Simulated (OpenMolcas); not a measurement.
# One shape, several levels: H2O2 (hydrogen peroxide)

Wanted: a comparison of 6 runs (B3LYP/def2-TZVPP, BLYP/def2-TZVPP, M06-L/def2-TZVPP, SVWN5/def2-TZVPP, MP2/def2-TZVPP, CCSD(T)/def2-TZVPP) of H2O2 (hydrogen peroxide). 

Program for the calculation: OpenMolcas 26.06.

1 further run of the same task is left out (set aside as unsound or not needed).

**Experimental background.**

Hydrogen peroxide is a twisted chain in which a single O–O bond joins two hydroxyl groups turned out of a common plane. In the gas the O–O bond is 1.4518 ± 0.0006 Å long and the O–H bond 0.962 ± 0.001 Å, with an H–O–O angle of 100.0 ± 0.1° and a dihedral angle of 113.7 ± 0.2° [2]. These are equilibrium parameters, fitted to the rotational constants of HOOH, HOOD and DOOD after coupled-cluster corrections for vibration [2]. They can be compared directly with a computed minimum, though they are not wholly independent of theory.

The measured rotational constants describe the vibrating molecule. For the ground state of HOOH, A, B and C are 301730.35, 26168.41 and 25158.11 MHz, and for DOOD 165084.51, 23328.73 and 22018.50 MHz, all quoted from earlier work [2]. Vibrational averaging places them below the constants of the static equilibrium structure, so a calculation at the minimum should give larger ones.

The two hydroxyl groups can also tunnel through the trans barrier between mirror-image forms, which splits the ground state. In HOOD, studied by submillimetre and far-infrared spectroscopy in a flowing gas of mixed isotopologues at room temperature, the splitting is 173461.54 ± 0.02 MHz [2], or roughly 6 cm⁻¹. The fit includes interaction between the two sublevels and gives each its own constants: A, B and C are 212836.71, 24848.38 and 23397.99 MHz in the lower, and 212665.34, 24812.97 and 23447.92 MHz in the upper, with fit uncertainties below 0.1 MHz [2]. A static calculation has no such splitting; it appears only when the torsional motion is solved on the potential. It also depends strongly on isotope, and in HOOH is roughly twice as large.

The infrared bands belong to H₂O₂ in ices and are doubtful as frequencies of the free molecule. After electron-irradiated water ice had been warmed to 170 K and most of the water had sublimed, the residue showed the asymmetric bend at 1389 cm⁻¹, the symmetric bend at 1454 cm⁻¹ and their combination at 2848 cm⁻¹ [3]. In the crystalline water ice at 12 K the combination band lay at 2851 ± 2 cm⁻¹ and was about 45 cm⁻¹ wide [3]. Hydrogen bonding stiffens the bends, the asymmetric one most, and so puts them well above their gas-phase positions. H₂¹⁸O₂, formed at 10 K in an ice grown from acetylene, ¹⁸O₂ and hydrogen atoms, absorbed at 832 and 1384 cm⁻¹ in reflection–absorption spectra [1]; the lower band is probably the O–O stretch.

Sources

[1] "Formation of complex molecules in translucent clouds: Acetaldehyde, vinyl alcohol, ketene, and ethanol via nonenergetic processing of C2H2 ice" (2020, arXiv:2002.06971)
[2] "Accidental Interaction in the Torsional Spectrum of Singly Deuterated Hydrogen Peroxide HOOD" (2021, arXiv:2105.09186)
[3] "Formation of Hydrogen, Oxygen, and Hydrogen Peroxide in Electron Irradiated Crystalline Water Ice" (2005, arXiv:astro-ph/0511548)

The runs below aren't set against these values.

**1. The structure to begin with**

H2O2: 4 atoms, total charge 0, spin state singlet. As SMILES, `OO`. The coordinates come from a PBE0-D4/def2-TZVP relaxation.

Bond lengths: O1–O2 1.426 Å, O1–H3 0.965 Å, O2–H4 0.965 Å. Angles: O1–O2–H4 101.1°, O2–O1–H3 101.1°.

**2. Energy and gradient at B3LYP/def2-TZVPP (run 1)**

mol.inp reads:

```
&GATEWAY
  BasLib=$CurrDir
  Coord
  4
  angstrom
  O       -0.486800      -0.581100       0.030600
  O        0.048300       0.728400       0.206900
  H        0.186400      -1.117000       0.467400
  H        0.252100       0.969800      -0.704900
  Basis=def2-TZVPP
  Group=NoSym

&SEWARD
  GridInput
  Grid=UltraFine
  End of Grid

&SCF
  KSDFT=B3LYP
  Thresholds=1e-10 1e-07 1e-07 1e-05
  PrOrbitals=1 1

&ALASKA
```

The basis set def2-TZVPP is read from a file made from the Basis Set Exchange's data (not shown).

Command:

```bash
$ export MOLCAS_MEM=1860
$ pymolcas mol.inp > mol.log
```

What it wrote:

```text
--- Start Module: gateway ---
[...]
--- Stop Module: gateway /rc=_RC_ALL_IS_WELL_ ---
[...]
      Basis functions           90
[...]
--- Start Module: scf ---
[...]
       Convergence after  13 Iterations
[...]
::    Total KS-DFT energy                            -151.6209547756
[...]
      Total spin, S                                     0.0000000000
[...]
      Total electronic charge=   18.000000
      Total            charge=   -0.000000
[...]
      Dipole Moment (debye):
      Origin of the operator (angstrom)=   -0.1933    0.0649    0.1047
                   X=  1.5206E+00               Y= -5.1058E-01               Z= -8.2356E-01           Total=  1.8031E+00
      Quadrupole Moment (debye*angstrom):
[...]
--- Stop Module: scf /rc=_RC_ALL_IS_WELL_ ---
[...]
--- Start Module: alaska ---
[...]
 *              Molecular gradients               *
 **************************************************
  Irreducible representation: a
 ------------------------------------------------------------------------------------------
                              X                       Y                       Z
 ------------------------------------------------------------------------------------------
  O1                4.94887781647346E-03    1.23674342801703E-02    1.01248366741613E-03
  O2               -4.59859483760772E-03   -1.24770398536924E-02   -1.19460123601201E-03
  H3                4.58435100147980E-05    9.93512234017224E-04   -7.95637652408754E-05
  H4               -3.96126488872994E-04   -8.83906660465561E-04    2.61681333839636E-04
 ------------------------------------------------------------------------------------------
--- Stop Module: alaska /rc=_RC_ALL_IS_WELL_ ---
[...]
```

Run time: 18 s. Hardware: 1 thread of Arm Neoverse V2, shared host; peak memory 0.49 GiB.

**3. Energy and gradient at BLYP/def2-TZVPP (run 2)**

run.inp reads:

```
&gateway
  baslib=$CurrDir
  coord
  4
  angstrom
  O       -0.486800      -0.581100       0.030600
  O        0.048300       0.728400       0.206900
  H        0.186400      -1.117000       0.467400
  H        0.252100       0.969800      -0.704900
  basis=def2-TZVPP
  group=NoSym

&seward
  gridinput
  Grid=UltraFine
  End of Grid

&scf
  ksdft=BLYP
  thresholds=1e-10 1e-07 1e-07 1e-05
  prorbitals=1 2

&alaska
```

The basis set def2-TZVPP is read from a file made from the Basis Set Exchange's data (not shown).

Command:

```bash
$ export MOLCAS_MEM=1860
$ pymolcas run.inp > run.log
```

What it wrote:

```text
--- Start Module: gateway ---
[...]
--- Stop Module: gateway /rc=_RC_ALL_IS_WELL_ ---
[...]
      Basis functions           90
[...]
--- Start Module: scf ---
[...]
       Convergence after  13 Iterations
[...]
::    Total KS-DFT energy                            -151.6023788534
[...]
      Total spin, S                                     0.0000000000
[...]
      Total electronic charge=   18.000000
      Total            charge=   -0.000000
[...]
      Dipole Moment (debye):
      Origin of the operator (angstrom)=   -0.1933    0.0649    0.1047
                   X=  1.4824E+00               Y= -4.9775E-01               Z= -8.0286E-01           Total=  1.7578E+00
      Quadrupole Moment (debye*angstrom):
[...]
--- Stop Module: scf /rc=_RC_ALL_IS_WELL_ ---
[...]
--- Start Module: alaska ---
[...]
 *              Molecular gradients               *
 **************************************************
  Irreducible representation: a
 ------------------------------------------------------------------------------------------
                              X                       Y                       Z
 ------------------------------------------------------------------------------------------
  O1                1.90951632043230E-02    2.39610240832295E-02    7.70670565919174E-03
  O2               -9.31596724708239E-03   -2.72371293290661E-02   -1.29956530420321E-02
  H3               -7.07461834117895E-03    6.82887641196128E-03   -4.60467154623134E-03
  H4               -2.70457761610787E-03   -3.55277116607811E-03    9.89361892906881E-03
 ------------------------------------------------------------------------------------------
--- Stop Module: alaska /rc=_RC_ALL_IS_WELL_ ---
[...]
```

Wall time 18 s (1 thread of Arm Neoverse V2, shared host); peak memory 0.49 GiB.

**4. Energy and gradient at M06-L/def2-TZVPP (run 3)**

test.inp reads:

```
&GATEWAY
BasLib
$CurrDir
Coord
4
bohr
O     -0.91991868    -1.09811985     0.05782562
O      0.09127377     1.37647651     0.39098434
H      0.35224495    -2.11082408     0.88325799
H      0.47639996     1.83265640    -1.33206795
Basis
def2-TZVPP
Group
NoSym
&SEWARD
GridInput
Grid=UltraFine
End of Grid
&SCF
KSDFT
M06L
Thresholds
1e-10 1e-07 1e-07 1e-05
PrOrbitals
1 2
&ALASKA
```

The basis set def2-TZVPP is read from a file made from the Basis Set Exchange's data (not shown).

Command:

```bash
$ export MOLCAS_MEM=1860
$ pymolcas test.inp > test.log
```

What it wrote:

```text
--- Start Module: gateway ---
[...]
--- Stop Module: gateway /rc=_RC_ALL_IS_WELL_ ---
[...]
      Basis functions           90
[...]
--- Start Module: scf ---
[...]
       Convergence after  12 Iterations
[...]
::    Total KS-DFT energy                            -151.5898342326
[...]
      Total spin, S                                     0.0000000000
[...]
      Total electronic charge=   18.000000
      Total            charge=   -0.000000
[...]
      Dipole Moment (debye):
      Origin of the operator (angstrom)=   -0.1933    0.0649    0.1047
                   X=  1.4616E+00               Y= -4.9077E-01               Z= -7.9161E-01           Total=  1.7332E+00
      Quadrupole Moment (debye*angstrom):
[...]
--- Stop Module: scf /rc=_RC_ALL_IS_WELL_ ---
[...]
--- Start Module: alaska ---
[...]
 *              Molecular gradients               *
 **************************************************
  Irreducible representation: a
 ------------------------------------------------------------------------------------------
                              X                       Y                       Z
 ------------------------------------------------------------------------------------------
  O1                3.12446794663668E-03    1.21728310649329E-02    3.34186746695497E-04
  O2               -4.75391192803842E-03   -1.16174352371470E-02    5.56127101159376E-04
  H3                1.36176241054153E-03   -1.32251989175591E-03    1.21595797037144E-03
  H4                2.67681570873091E-04    7.67124063920654E-04   -2.10627181820833E-03
 ------------------------------------------------------------------------------------------
--- Stop Module: alaska /rc=_RC_ALL_IS_WELL_ ---
[...]
```

Wall time 23 s (1 thread of Arm Neoverse V2, shared host); peak memory 0.49 GiB.

Runs 4 to 5 aren't shown in full; the table further down has their settings and results.

**5. The energy at CCSD(T)/def2-TZVPP (run 6)**

calc.input reads:

```
* H2O2 CCSD(T)
>>> EXPORT MOLCAS_PRINT=2
&GATEWAY
BasLib
$CurrDir
Coord
4
angstrom
O       -0.486800      -0.581100       0.030600
O        0.048300       0.728400       0.206900
H        0.186400      -1.117000       0.467400
H        0.252100       0.969800      -0.704900
Basis
def2-TZVPP
Group
NoSym
&SEWARD
&SCF
Thresholds
1e-10 1e-07 1e-07 1e-05
PrOrbitals
1 1
&RASSCF
FileOrb
$Project.ScfOrb
Spin
1
Nactel
0 0 0
Inactive
9
Ras2
0
OutOrbitals
Canonical
OrbListing
Few
&MOTRA
JobIph
Frozen
2
&CCSDT
CCT
Triples
2
Iterations
80
Accuracy
1e-08
Extrapolation
5 4
```

The basis set def2-TZVPP is read from a file made from the Basis Set Exchange's data (not shown).

Command:

```bash
$ export MOLCAS_MEM=1860
$ pymolcas calc.input > calc.log
```

What it wrote:

```text
--- Start Module: gateway ---
[...]
--- Stop Module: gateway /rc=_RC_ALL_IS_WELL_ ---
[...]
      Basis functions           90
[...]
       Convergence after  13 Iterations
[...]
::    Total SCF energy                               -150.8457505031
[...]
      Total spin, S                                     0.0000000000
[...]
      Number of active orbitals                  0
[...]
      Spin quantum number                      0.0
[...]
      Active orbitals                            0
[...]
      Number of CSFs                             1
[...]
      Number of root(s) required                 1
[...]
      Convergence after  4 iterations
[...]
      Natural orbitals and occupation numbers for root  1
      ************************************************************************************************************************
      *                                                    Final results                                                     *
      ************************************************************************************************************************
[...]
::    RASSCF root number  1 Total energy:   -150.84575050
[...]
      Total electronic charge=   18.000000
      Total            charge=   -0.000000
[...]
      Dipole Moment (debye):
      Origin of the operator (angstrom)=   -0.1933    0.0649    0.1047
                   X=  1.6042E+00               Y= -5.3865E-01               Z= -8.6884E-01           Total=  1.9022E+00
      Quadrupole Moment (debye*angstrom):
[...]
--- Start Module: motra ---
[...]
      *** WARNING: Default frozen orbitals is overwritten by user input.
      *** Default values:   2
[...]
--- Stop Module: motra /rc=_RC_ALL_IS_WELL_ ---
[...]
--- Start Module: ccsdt ---
[...]
      Convergence after                    17  Iterations
      Total energy (diff) :    -151.34689302      -0.00000000
[...]
 METHOD                       : CCSD+T(CCSD)+<T3(1)WT1> = CCSD(T)
[...]
       CCSD     =      -151.3468930215150
[...]
--- Stop Module: ccsdt /rc=_RC_ALL_IS_WELL_ ---
[...]
```

Wall time 30 s (1 thread of Arm Neoverse V2, shared host); peak memory 0.49 GiB.

**6. All runs side by side**

```tsv
run	level	task	integration grid	energy (Eh)	dipole moment (D) of the reference	HOMO energy (eV)	LUMO energy (eV)	wall time
1	B3LYP/def2-TZVPP	gradient	UltraFine	-151.620955	1.80	-7.88	0.25	18 s
2	BLYP/def2-TZVPP	gradient	UltraFine	-151.602379	1.76	-6.17	-0.72	18 s
3	M06-L/def2-TZVPP	gradient	UltraFine	-151.589834	1.73	-6.50	-0.02	23 s
4	SVWN5/def2-TZVPP	gradient	UltraFine	-150.540387	1.82	-6.36	-0.97	13 s
5	MP2/def2-TZVPP	energy	–	-151.338691	1.90	-13.10	3.62	6 s
6	CCSD(T)/def2-TZVPP	energy	–	-151.364784	1.90	-13.10	3.62	30 s
```

**7. What came out**

| quantity | value |
| --- | --- |
| run 6: total energy | -151.36478 Eh |
| run 6: dipole moment (mean-field density) | 1.90 D |
| run 6: HOMO energy (Hartree–Fock orbitals) | -13.10 eV |
| run 6: LUMO energy (Hartree–Fock orbitals) | 3.62 eV |
| run 6: HOMO–LUMO gap (Hartree–Fock orbitals) | 16.72 eV |
| run 6: correlation energy (2 core orbitals frozen) | -519.0 mEh |
| run 6: (T) correction | -17.89 mEh |

In words: Over runs 1, 2, 3, 4 the dipole moment (its size) runs from 1.73 D (M06-L/def2-TZVPP) to 1.82 D (SVWN5/def2-TZVPP). Over runs 1, 2, 3, 4 the HOMO–LUMO gap runs from 5.39 eV (SVWN5/def2-TZVPP) to 8.12 eV (B3LYP/def2-TZVPP). Totals of different functionals can't be ranked against each other. All runs together took 1.8 min, the longest 30 s.
